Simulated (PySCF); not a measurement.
PySCF input (TPSSh/def2-TZVPD):

```python
from pyscf import gto, scf, dft

mol = gto.M(
    atom='''
    C    -0.00517534   -0.10696577    0.84074838
    C    -0.01360476   -0.69854769   -0.52112947
    C     0.01459619    0.56938060   -0.61931483
    H     0.91046776   -0.08734705    1.42564298
    H    -0.92297864   -0.04704489    1.41948447
    H     0.03761437    1.55118910   -1.04695191
    ''',
    basis='def2-tzvpd',
    charge=0,
    spin=1,
    verbose=4,
)

mf = dft.UKS(mol, xc='tpssh').density_fit(auxbasis='def2-universal-jkfit')
mf.grids.level = 3
mf.conv_tol = 1e-9
mf.max_cycle = 100
mf.max_memory = 1500
mf.kernel()
if not mf.converged:
    mf = mf.newton()
    mf.kernel(mf.make_rdm1())
for _ in range(2):
    mo, _, stable, _ = mf.stability(return_status=True)
    if stable:
        break
    mf.kernel(mf.make_rdm1(mo, mf.mo_occ))
mf.analyze()
```

Output:

```
PySCF version 2.14.0

[INPUT] verbose = 4
[INPUT] num. atoms = 6
[INPUT] num. electrons = 21
[INPUT] charge = 0
[INPUT] spin (= nelec alpha-beta = 2S) = 1
[INPUT] symmetry False subgroup None
[INPUT] Mole.unit = angstrom
[INPUT] Symbol           X                Y                Z      unit          X                Y                Z       unit  Magmom
[INPUT]  1 C     -0.005175340000  -0.106965770000   0.840748380000 AA   -0.009779975202  -0.202136010003   1.588784177872 Bohr   0.0
[INPUT]  2 C     -0.013604760000  -0.698547690000  -0.521129470000 AA   -0.025709270390  -1.320063819048  -0.984791973740 Bohr   0.0
[INPUT]  3 C      0.014596190000   0.569380600000  -0.619314830000 AA    0.027582801562   1.075973394641  -1.170335413582 Bohr   0.0
[INPUT]  4 H      0.910467760000  -0.087347050000   1.425642980000 AA    1.720534711646  -0.165062002289   2.694074783609 Bohr   0.0
[INPUT]  5 H     -0.922978640000  -0.047044890000   1.419484470000 AA   -1.744176848424  -0.088901957660   2.682436886373 Bohr   0.0
[INPUT]  6 H      0.037614370000   1.551189100000  -1.046951910000 AA    0.071080857648   2.931322566411  -1.978452375490 Bohr   0.0

nuclear repulsion = 57.2840302433814
number of shells = 54
number of NR pGTOs = 189
number of NR cGTOs = 138
basis = def2-tzvpd
ecp = {}

******** <class 'pyscf.df.df_jk.DFUKS'> ********
method = DFUKS
initial guess = minao
damping factor = 0
level_shift factor = 0
DIIS = <class 'pyscf.scf.diis.CDIIS'>
diis_start_cycle = 1
diis_space = 8
diis_damp = 0
SCF conv_tol = 1e-09
SCF conv_tol_grad = None
SCF max_cycles = 100
direct_scf = False
number electrons alpha = 11  beta = 10
XC library pyscf.dft.libxc version 7.1.2
    S. Lehtola, C. Steigemann, M. J. T. Oliveira, and M. A. L. Marques,  SoftwareX 7, 1–5 (2018)
XC functionals = tpssh
    V. N. Staroverov, G. E. Scuseria, J. Tao, and J. P. Perdew,  J. Chem. Phys. 119, 12129 (2003)
radial grids:
    Treutler-Ahlrichs [JCP 102, 346 (1995); DOI:10.1063/1.469408] (M4) radial grids

becke partition: Becke, JCP 88, 2547 (1988); DOI:10.1063/1.454033
pruning grids: <function nwchem_prune>
grids dens level: 3
symmetrized grids: False
atomic radii adjust function: <function treutler_atomic_radii_adjust>
small_rho_cutoff = 0
Set gradient conv threshold to 3.16228e-05
tot grids = 71784
******** <class 'pyscf.df.df.DF'> ********
auxbasis = def2-universal-jkfit
init E= -116.30871521818
  alpha nocc = 11  HOMO = -0.231025877987957  LUMO = -0.0595843097055671
  beta  nocc = 10  HOMO = -0.300472800822568  LUMO = -0.231025877987953

WARN: HOMO -0.231025877987957 >= LUMO -0.231025877987953
[...]
  beta  nocc = 10  HOMO = -0.256134545282293  LUMO = -0.12590753038528
  HOMO = -0.232615741545  LUMO = -0.125907530385  gap/eV = 2.90368
Extra cycle  E= -115.994071720329  delta_E= 9e-10  |g|= 4.65e-05  |ddm|= 5.98e-05
converged SCF energy = -115.994071720329  <S^2> = 0.75935342  2S+1 = 2.0093316
uhf_internal: lowest eigs of H = [0.15041167 0.21077793 0.30144358]
<class 'pyscf.df.df_jk.DFUKS'> wavefunction is stable in the internal stability analysis
**** SCF Summaries ****
Total Energy =                        -115.994071720329316
Nuclear Repulsion Energy =              57.284030243381352
One-electron Energy =                 -267.816151520872154
Two-electron Energy =                   94.538049557161486
Two-electron Coulomb Energy =          111.862624931651737
DFT Exchange-Correlation Energy =      -17.324575374490244
HOMO-LUMO gap [eV] =                     2.903678325361053
**** MO energy ****
                             alpha | beta                alpha | beta
MO #1   energy= -10.1605999730484  | -10.1548422963595  occ= 1 | 1
MO #2   energy= -10.1469319426559  | -10.1421059870816  occ= 1 | 1
MO #3   energy= -10.1429724428541  | -10.1347065791408  occ= 1 | 1
MO #4   energy= -0.859588709155773 | -0.848538485564955 occ= 1 | 1
MO #5   energy= -0.610742068449039 | -0.599916279420398 occ= 1 | 1
MO #6   energy= -0.546441841886715 | -0.537586698083828 occ= 1 | 1
MO #7   energy= -0.442126154209568 | -0.438601606840098 occ= 1 | 1
MO #8   energy= -0.402506376367548 | -0.366359026733402 occ= 1 | 1
MO #9   energy= -0.35953139113187  | -0.334266057262617 occ= 1 | 1
MO #10  energy= -0.261164868932383 | -0.256134545282293 occ= 1 | 1
MO #11  energy= -0.232615741544642 | -0.12590753038528  occ= 1 | 0
MO #12  energy= -0.0144700880474353 | -0.000580193521480748 occ= 0 | 0
MO #13  energy= 0.015278902269991  | 0.0190744376796734 occ= 0 | 0
MO #14  energy= 0.0245083865437215 | 0.0277485118501609 occ= 0 | 0
MO #15  energy= 0.0494792985441102 | 0.0580791264477512 occ= 0 | 0
MO #16  energy= 0.0814706080638612 | 0.083604461388741  occ= 0 | 0
MO #17  energy= 0.084530509556802  | 0.0918149172929796 occ= 0 | 0
MO #18  energy= 0.0984664167223397 | 0.10752600611643   occ= 0 | 0
MO #19  energy= 0.12870089048125   | 0.136447919535885  occ= 0 | 0
MO #20  energy= 0.135393998611664  | 0.145764845355976  occ= 0 | 0
MO #21  energy= 0.151912437145024  | 0.154431247288455  occ= 0 | 0
MO #22  energy= 0.152392328642034  | 0.161896394678305  occ= 0 | 0
MO #23  energy= 0.178189129862957  | 0.182425900284848  occ= 0 | 0
MO #24  energy= 0.189391106594647  | 0.198065993573368  occ= 0 | 0
MO #25  energy= 0.203737054038924  | 0.205734800469579  occ= 0 | 0
MO #26  energy= 0.21167128967521   | 0.216372165126486  occ= 0 | 0
MO #27  energy= 0.218549102059316  | 0.222729887490374  occ= 0 | 0
MO #28  energy= 0.231828485206781  | 0.237864857788876  occ= 0 | 0
MO #29  energy= 0.245628290713283  | 0.251870941180116  occ= 0 | 0
MO #30  energy= 0.250917609517039  | 0.259283800374451  occ= 0 | 0
MO #31  energy= 0.260762355580584  | 0.265834110742169  occ= 0 | 0
MO #32  energy= 0.26229712203618   | 0.267544114466889  occ= 0 | 0
MO #33  energy= 0.295146039080485  | 0.299795982595949  occ= 0 | 0
MO #34  energy= 0.306765528806924  | 0.31187893165453   occ= 0 | 0
MO #35  energy= 0.311789934386987  | 0.320090259630063  occ= 0 | 0
MO #36  energy= 0.334090823143675  | 0.344467907477859  occ= 0 | 0
MO #37  energy= 0.354968707869882  | 0.361398863881046  occ= 0 | 0
MO #38  energy= 0.363297801194095  | 0.367032762416963  occ= 0 | 0
MO #39  energy= 0.363632382945419  | 0.376896956281158  occ= 0 | 0
MO #40  energy= 0.378625638553438  | 0.383020054523201  occ= 0 | 0
MO #41  energy= 0.39474288322293   | 0.396613258338355  occ= 0 | 0
MO #42  energy= 0.401634325615143  | 0.404690153560243  occ= 0 | 0
MO #43  energy= 0.403233314846735  | 0.405073698028491  occ= 0 | 0
MO #44  energy= 0.447059847108915  | 0.452463444166324  occ= 0 | 0
MO #45  energy= 0.448917704224729  | 0.454901547970657  occ= 0 | 0
MO #46  energy= 0.469894525261577  | 0.490297157284164  occ= 0 | 0
MO #47  energy= 0.48604426913253   | 0.490570562506404  occ= 0 | 0
MO #48  energy= 0.48647971999445   | 0.491991184508043  occ= 0 | 0
MO #49  energy= 0.521981734177264  | 0.525487741466448  occ= 0 | 0
MO #50  energy= 0.531339925576325  | 0.53602009426101   occ= 0 | 0
MO #51  energy= 0.555212437267876  | 0.566746217108186  occ= 0 | 0
MO #52  energy= 0.584774307960687  | 0.591251490692837  occ= 0 | 0
MO #53  energy= 0.595614547752935  | 0.603947842074227  occ= 0 | 0
MO #54  energy= 0.607089268247447  | 0.615777092943921  occ= 0 | 0
MO #55  energy= 0.622233183463256  | 0.62888953260232   occ= 0 | 0
MO #56  energy= 0.678473210165008  | 0.685013222704058  occ= 0 | 0
MO #57  energy= 0.680548502120419  | 0.686260222114784  occ= 0 | 0
MO #58  energy= 0.706190411715003  | 0.712973556882116  occ= 0 | 0
MO #59  energy= 0.726523738064438  | 0.73267395102996   occ= 0 | 0
MO #60  energy= 0.788016533964324  | 0.802285519644172  occ= 0 | 0
MO #61  energy= 0.853263345894979  | 0.860821689835674  occ= 0 | 0
MO #62  energy= 0.869258090769206  | 0.883229145636065  occ= 0 | 0
MO #63  energy= 0.897464927326592  | 0.907706205475055  occ= 0 | 0
MO #64  energy= 0.985397388900275  | 0.993400911421102  occ= 0 | 0
MO #65  energy= 1.03556021176691   | 1.04755763811054   occ= 0 | 0
MO #66  energy= 1.07371015555147   | 1.08129195375335   occ= 0 | 0
MO #67  energy= 1.08695914461856   | 1.10336392102144   occ= 0 | 0
MO #68  energy= 1.11420287945392   | 1.12979609949708   occ= 0 | 0
MO #69  energy= 1.12019184963773   | 1.13797488100281   occ= 0 | 0
MO #70  energy= 1.17288495741552   | 1.18929751476579   occ= 0 | 0
MO #71  energy= 1.18005444943273   | 1.2022239799014    occ= 0 | 0
MO #72  energy= 1.22311252492917   | 1.23537848263681   occ= 0 | 0
MO #73  energy= 1.23459498770366   | 1.25249560818682   occ= 0 | 0
MO #74  energy= 1.33742227359516   | 1.3592114826491    occ= 0 | 0
MO #75  energy= 1.43328438750884   | 1.45909251317751   occ= 0 | 0
MO #76  energy= 1.58642736576006   | 1.59374979542962   occ= 0 | 0
MO #77  energy= 1.65521175920962   | 1.68569626583198   occ= 0 | 0
MO #78  energy= 1.71996815667525   | 1.7315383002205    occ= 0 | 0
MO #79  energy= 1.76104198209722   | 1.77423692034521   occ= 0 | 0
MO #80  energy= 1.76542785598722   | 1.77486010248309   occ= 0 | 0
MO #81  energy= 1.79318347489337   | 1.80297987057792   occ= 0 | 0
MO #82  energy= 1.8125922189524    | 1.82549402933206   occ= 0 | 0
MO #83  energy= 1.87396708211978   | 1.88642110674247   occ= 0 | 0
MO #84  energy= 1.89297525906959   | 1.90526961191397   occ= 0 | 0
MO #85  energy= 1.98098961308897   | 1.9878956547097    occ= 0 | 0
MO #86  energy= 2.01693153954013   | 2.02883901735899   occ= 0 | 0
MO #87  energy= 2.05475177567367   | 2.06554058450243   occ= 0 | 0
MO #88  energy= 2.0864888284994    | 2.10700942054151   occ= 0 | 0
MO #89  energy= 2.11769933058445   | 2.13106446711859   occ= 0 | 0
MO #90  energy= 2.1871376789344    | 2.19642725778471   occ= 0 | 0
MO #91  energy= 2.20159985601267   | 2.21086997044736   occ= 0 | 0
MO #92  energy= 2.34303971152366   | 2.35886454632799   occ= 0 | 0
MO #93  energy= 2.37718880820254   | 2.39193073308572   occ= 0 | 0
MO #94  energy= 2.47879803944317   | 2.4885810992027    occ= 0 | 0
MO #95  energy= 2.5158052059197    | 2.53155766473199   occ= 0 | 0
MO #96  energy= 2.55805954887344   | 2.56977302112131   occ= 0 | 0
MO #97  energy= 2.57991791211185   | 2.59124630716741   occ= 0 | 0
MO #98  energy= 2.64379683215914   | 2.65529688705768   occ= 0 | 0
MO #99  energy= 2.65121753486126   | 2.66418921144943   occ= 0 | 0
MO #100 energy= 2.6997269561885    | 2.71363669187185   occ= 0 | 0
MO #101 energy= 2.71476087521099   | 2.74310971841959   occ= 0 | 0
MO #102 energy= 2.77474856542695   | 2.7873748350819    occ= 0 | 0
MO #103 energy= 2.84336736017389   | 2.8550179330928    occ= 0 | 0
MO #104 energy= 2.91770269499883   | 2.93404920675305   occ= 0 | 0
[...]
```

It need not be the lowest isomer of its formula.
